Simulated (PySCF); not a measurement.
CH2F2, triplet, at the geometry of the source list (a higher spin typed on purpose: for a closed-shell molecule this is an excited state); SVWN5/def2-SV(P) (PySCF).

Input for PySCF:
```python
from pyscf import gto, scf, dft

mol = gto.M(
    atom='''
F    -1.066300   -0.744400   -0.067500
C    -0.002300    0.074600    0.008200
F     1.109400   -0.676100   -0.088800
H    -0.008300    0.572800    0.987100
H    -0.032500    0.773100   -0.839000
''',
    basis='def2-sv(p)',
    charge=0,
    spin=2,
    verbose=4,
)

mf = dft.UKS(mol)
mf.xc = 'lda,vwn'
mf.DIIS = scf.EDIIS
mf.kernel()
mf.analyze()
```

### Question
What does PySCF print? Leave out banner, timings and long lists.

### Answer

```
PySCF version 2.14.0

[INPUT] verbose = 4
[INPUT] num. atoms = 5
[INPUT] num. electrons = 26
[INPUT] charge = 0
[INPUT] spin (= nelec alpha-beta = 2S) = 2
[INPUT] symmetry False subgroup None
[INPUT] Mole.unit = angstrom
[INPUT] Symbol           X                Y                Z      unit          X                Y                Z       unit  Magmom
[INPUT]  1 F     -1.066300000000  -0.744400000000  -0.067500000000 AA   -2.015014966624  -1.406712127126  -0.127556513408 Bohr   0.0
[INPUT]  2 C     -0.002300000000   0.074600000000   0.008200000000 AA   -0.004346370086   0.140973568893   0.015495754221 Bohr   0.0
[INPUT]  3 F      1.109400000000  -0.676100000000  -0.088800000000 AA    2.096462162592  -1.277643832818  -0.167807679861 Bohr   0.0
[INPUT]  4 H     -0.008300000000   0.572800000000   0.987100000000 AA   -0.015684726834   1.082435124151   1.865348657558 Bohr   0.0
[INPUT]  5 H     -0.032500000000   0.773100000000  -0.839000000000 AA   -0.061416099048   1.460947266901  -1.585480218510 Bohr   0.0

nuclear repulsion = 77.8198093888014
number of shells = 22
number of NR pGTOs = 80
number of NR cGTOs = 46
basis = def2-sv(p)
ecp = {}

******** <class 'pyscf.dft.uks.UKS'> ********
method = UKS
initial guess = minao
damping factor = 0
level_shift factor = 0
DIIS = <class 'pyscf.scf.diis.EDIIS'>
diis_start_cycle = 1
diis_space = 8
diis_damp = 0
SCF conv_tol = 1e-09
SCF conv_tol_grad = None
SCF max_cycles = 50
direct_scf = True
direct_scf_tol = 1e-13
number electrons alpha = 14  beta = 12
XC library pyscf.dft.libxc version 7.1.2
    S. Lehtola, C. Steigemann, M. J. T. Oliveira, and M. A. L. Marques,  SoftwareX 7, 1–5 (2018)
XC functionals = lda,vwn
    P. A. M. Dirac,  Math. Proc. Cambridge Philos. Soc. 26, 376 (1930)
    F. Bloch,  Z. Phys. 57, 545 (1929)
    S. H. Vosko, L. Wilk, and M. Nusair,  Can. J. Phys. 58, 1200 (1980)
radial grids:
    Treutler-Ahlrichs [JCP 102, 346 (1995); DOI:10.1063/1.469408] (M4) radial grids

becke partition: Becke, JCP 88, 2547 (1988); DOI:10.1063/1.454033
pruning grids: <function nwchem_prune>
grids dens level: 3
symmetrized grids: False
atomic radii adjust function: <function treutler_atomic_radii_adjust>
small_rho_cutoff = 0
Set gradient conv threshold to 3.16228e-05
tot grids = 62264
init E= -237.376039057713

cycle= 1 E= -236.790671923222  delta_E= 0.585  |g|= 0.313  |ddm|=  6.9

cycle= 2 E= -236.656341395251  delta_E= 0.134  |g|= 0.685  |ddm|=  1.1

cycle= 3 E= -236.785138037297  delta_E= -0.129  |g|= 0.323  |ddm|= 1.01

cycle= 4 E= -236.797585698984  delta_E= -0.0124  |g|= 0.268  |ddm|= 1.12

cycle= 5 E= -236.797585712401  delta_E= -1.34e-08  |g|= 0.268  |ddm|= 7.57e-08

cycle= 6 E= -236.797585711989  delta_E= 4.12e-10  |g|= 0.268  |ddm|= 2.33e-09

cycle= 7 E= -236.797585710963  delta_E= 1.03e-09  |g|= 0.268  |ddm|= 5.78e-09

cycle= 8 E= -236.797585712209  delta_E= -1.25e-09  |g|= 0.268  |ddm|= 7.03e-09

cycle= 9 E= -236.797585722379  delta_E= -1.02e-08  |g|= 0.268  |ddm|= 5.74e-08

cycle= 10 E= -236.797585712839  delta_E= 9.54e-09  |g|= 0.268  |ddm|= 5.38e-08

cycle= 11 E= -236.66645328759  delta_E= 0.131  |g|= 0.658  |ddm|= 1.46

cycle= 12 E= -236.788709802758  delta_E= -0.122  |g|= 0.31  |ddm|= 1.03

cycle= 13 E= -236.798152019901  delta_E= -0.00944  |g|= 0.263  |ddm|= 0.958

cycle= 14 E= -236.798152019872  delta_E= 2.9e-11  |g|= 0.263  |ddm|= 1.76e-10

cycle= 15 E= -236.798152019927  delta_E= -5.53e-11  |g|= 0.263  |ddm|= 3.36e-10

cycle= 16 E= -236.798152021814  delta_E= -1.89e-09  |g|= 0.263  |ddm|= 1.15e-08

cycle= 17 E= -236.798152021971  delta_E= -1.57e-10  |g|= 0.263  |ddm|= 9.54e-10

cycle= 18 E= -236.798152021954  delta_E= 1.63e-11  |g|= 0.263  |ddm|= 9.88e-11

cycle= 19 E= -236.798152021617  delta_E= 3.37e-10  |g|= 0.263  |ddm|= 2.05e-09

cycle= 20 E= -236.666985666323  delta_E= 0.131  |g|= 0.656  |ddm|= 1.34

cycle= 21 E= -236.788520735616  delta_E= -0.122  |g|= 0.311  |ddm|= 1.05

cycle= 22 E= -236.797783814727  delta_E= -0.00926  |g|= 0.265  |ddm|= 0.87

cycle= 23 E= -236.797783808642  delta_E= 6.08e-09  |g|= 0.265  |ddm|= 3.93e-08

cycle= 24 E= -236.797783810219  delta_E= -1.58e-09  |g|= 0.265  |ddm|= 1.02e-08

cycle= 25 E= -236.797783810261  delta_E= -4.2e-11  |g|= 0.265  |ddm|= 2.69e-10

cycle= 26 E= -236.79778381021  delta_E= 5.01e-11  |g|= 0.265  |ddm|= 3.2e-10

cycle= 27 E= -236.797783810318  delta_E= -1.08e-10  |g|= 0.265  |ddm|= 7.02e-10

cycle= 28 E= -236.797783808805  delta_E= 1.51e-09  |g|= 0.265  |ddm|= 9.79e-09

cycle= 29 E= -236.651379040413  delta_E= 0.146  |g|= 0.686  |ddm|= 1.23

cycle= 30 E= -236.778146292633  delta_E= -0.127  |g|= 0.351  |ddm|=  1.2

cycle= 31 E= -236.789261062107  delta_E= -0.0111  |g|= 0.305  |ddm|= 1.05

cycle= 32 E= -236.789261057169  delta_E= 4.94e-09  |g|= 0.305  |ddm|= 3.9e-08

cycle= 33 E= -236.789261061453  delta_E= -4.28e-09  |g|= 0.305  |ddm|= 3.38e-08

cycle= 34 E= -236.789261051592  delta_E= 9.86e-09  |g|= 0.305  |ddm|= 7.78e-08

cycle= 35 E= -236.789261060615  delta_E= -9.02e-09  |g|= 0.305  |ddm|= 7.12e-08

cycle= 36 E= -236.789261068765  delta_E= -8.15e-09  |g|= 0.305  |ddm|= 6.43e-08

cycle= 37 E= -236.789261061312  delta_E= 7.45e-09  |g|= 0.305  |ddm|= 5.88e-08

cycle= 38 E= -236.600629120624  delta_E= 0.189  |g|= 0.78  |ddm|= 1.18

cycle= 39 E= -236.70557825872  delta_E= -0.105  |g|= 0.549  |ddm|=  3.1

cycle= 40 E= -236.718238180691  delta_E= -0.0127  |g|= 0.529  |ddm|= 3.52

cycle= 41 E= -236.805838484237  delta_E= -0.0876  |g|= 0.221  |ddm|= 0.472

cycle= 42 E= -236.805838499897  delta_E= -1.57e-08  |g|= 0.221  |ddm|= 1.38e-07

cycle= 43 E= -236.805838497061  delta_E= 2.84e-09  |g|= 0.221  |ddm|= 1.3e-07

cycle= 44 E= -236.805838474149  delta_E= 2.29e-08  |g|= 0.221  |ddm|= 2.27e-07

cycle= 45 E= -236.80583849633  delta_E= -2.22e-08  |g|= 0.221  |ddm|= 2.26e-07

cycle= 46 E= -236.805838496718  delta_E= -3.87e-10  |g|= 0.221  |ddm|= 3.69e-09

cycle= 47 E= -236.51219456304  delta_E= 0.294  |g|= 0.912  |ddm|= 1.16

cycle= 48 E= -236.468563291989  delta_E= 0.0436  |g|= 0.923  |ddm|= 6.85

cycle= 49 E= -236.542741524735  delta_E= -0.0742  |g|= 0.855  |ddm|= 8.05

cycle= 50 E= -236.806269686643  delta_E= -0.264  |g|= 0.212  |ddm|=  1.1
SCF not converged.
SCF energy = -236.806269686643 after 50 cycles  <S^2> = 2.0006684  2S+1 = 3.0004456
**** SCF Summaries ****
Total Energy =                        -236.806269686642963
Nuclear Repulsion Energy =              77.819809388801445
One-electron Energy =                 -481.984581487035257
Two-electron Energy =                  167.358502411590820
Two-electron Coulomb Energy =          192.538026877728413
DFT Exchange-Correlation Energy =      -25.179524466137593
**** MO energy ****
                             alpha | beta                alpha | beta
MO #1   energy= -24.2102643904654  | -24.2009884087197  occ= 1 | 1
MO #2   energy= -24.1366711609292  | -24.1234941658638  occ= 1 | 1
MO #3   energy= -9.91044372266895  | -9.89782247430801  occ= 1 | 1
MO #4   energy= -1.20270615249773  | -1.18388877494448  occ= 1 | 1
MO #5   energy= -1.13522395965317  | -1.11262405387373  occ= 1 | 1
MO #6   energy= -0.676675466332156 | -0.650704792231624 occ= 1 | 1
MO #7   energy= -0.558201240275965 | -0.537804832834894 occ= 1 | 1
MO #8   energy= -0.555540549509632 | -0.524180051513236 occ= 1 | 1
MO #9   energy= -0.543564032918204 | -0.519952265184545 occ= 1 | 1
MO #10  energy= -0.450298947771568 | -0.415527587513888 occ= 1 | 1
MO #11  energy= -0.425472504898898 | -0.405421729573317 occ= 1 | 1
MO #12  energy= -0.403277630423875 | -0.385740073681758 occ= 1 | 1
MO #13  energy= -0.356840548389625 | -0.314401402155732 occ= 1 | 0
MO #14  energy= 0.0193984433098056 | 0.0548543047310992 occ= 1 | 0
MO #15  energy= 0.0407170266672616 | 0.0674094031511219 occ= 0 | 0
MO #16  energy= 0.0599466239258732 | 0.0951004171098284 occ= 0 | 0
MO #17  energy= 0.0836987784643277 | 0.107876595559003  occ= 0 | 0
MO #18  energy= 0.326742534186078  | 0.347299761055369  occ= 0 | 0
MO #19  energy= 0.37618325605925   | 0.403107527012975  occ= 0 | 0
MO #20  energy= 0.425422665310691  | 0.459407335020849  occ= 0 | 0
MO #21  energy= 0.473304983714073  | 0.50349323519421   occ= 0 | 0
MO #22  energy= 0.544251990488922  | 0.58084319612079   occ= 0 | 0

To work with the spin densities directly, `use mulliken_meta_spin()` only printing them here.

 ** Mulliken spin pop alpha/beta on meta-lowdin orthogonal AOs **
 ** Mulliken Spin Density (per AO)  **
spin_pop of  0 F 1s       -0.00000
spin_pop of  0 F 2s        0.00732
spin_pop of  0 F 3s        0.00045
spin_pop of  0 F 2px       0.00529
spin_pop of  0 F 2py       0.00092
spin_pop of  0 F 2pz       0.33321
spin_pop of  0 F 3px       0.00061
spin_pop of  0 F 3py       0.00010
spin_pop of  0 F 3pz       0.00044
spin_pop of  0 F 3dxy      0.00005
spin_pop of  0 F 3dyz      0.00001
spin_pop of  0 F 3dz^2     0.00011
spin_pop of  0 F 3dxz      0.00004
spin_pop of  0 F 3dx2-y2    0.00008
spin_pop of  1 C 1s       -0.00001
spin_pop of  1 C 2s        0.06409
spin_pop of  1 C 3s        0.00036
spin_pop of  1 C 2px       0.00576
spin_pop of  1 C 2py       0.20753
spin_pop of  1 C 2pz       0.19985
spin_pop of  1 C 3px       0.00032
spin_pop of  1 C 3py       0.02019
spin_pop of  1 C 3pz       0.00520
spin_pop of  1 C 3dxy     -0.00017
spin_pop of  1 C 3dyz      0.00168
spin_pop of  1 C 3dz^2     0.00006
spin_pop of  1 C 3dxz     -0.00009
spin_pop of  1 C 3dx2-y2    0.00061
spin_pop of  2 F 1s       -0.00000
spin_pop of  2 F 2s        0.00451
spin_pop of  2 F 3s        0.00021
spin_pop of  2 F 2px       0.00195
spin_pop of  2 F 2py       0.00075
spin_pop of  2 F 2pz       0.15807
spin_pop of  2 F 3px       0.00045
spin_pop of  2 F 3py       0.00015
spin_pop of  2 F 3pz       0.00042
spin_pop of  2 F 3dxy      0.00001
spin_pop of  2 F 3dyz      0.00000
spin_pop of  2 F 3dz^2     0.00010
spin_pop of  2 F 3dxz      0.00000
spin_pop of  2 F 3dx2-y2    0.00007
spin_pop of  3 H 1s        0.32024
spin_pop of  3 H 2s        0.16942
spin_pop of  4 H 1s        0.32023
spin_pop of  4 H 2s        0.16941
 ** Mulliken Spin Density (per atom)  **
spin density of  0 F =      0.34863
spin density of  1 C =      0.50540
spin density of  2 F =      0.16667
spin density of  3 H =      0.48966
spin density of  4 H =      0.48964
 ** Mulliken pop alpha/beta on meta-lowdin orthogonal AOs **
 ** Mulliken pop       alpha | beta **
In total            14.00000 | 12.00000
 ** Mulliken atomic charges   ( Nelec_alpha | Nelec_beta ) **
charge of  0F =      0.03761  (     4.65551      4.30688 )
charge of  1C =      0.33381  (     3.08579      2.58040 )
charge of  2F =     -0.19510  (     4.68089      4.51421 )
charge of  3H =     -0.08817  (     0.78892      0.29926 )
charge of  4H =     -0.08815  (     0.78889      0.29926 )
Dipole moment(X, Y, Z, Debye): -1.03232, -1.08337, -0.10544
```

The run did not converge; its last values are not results.
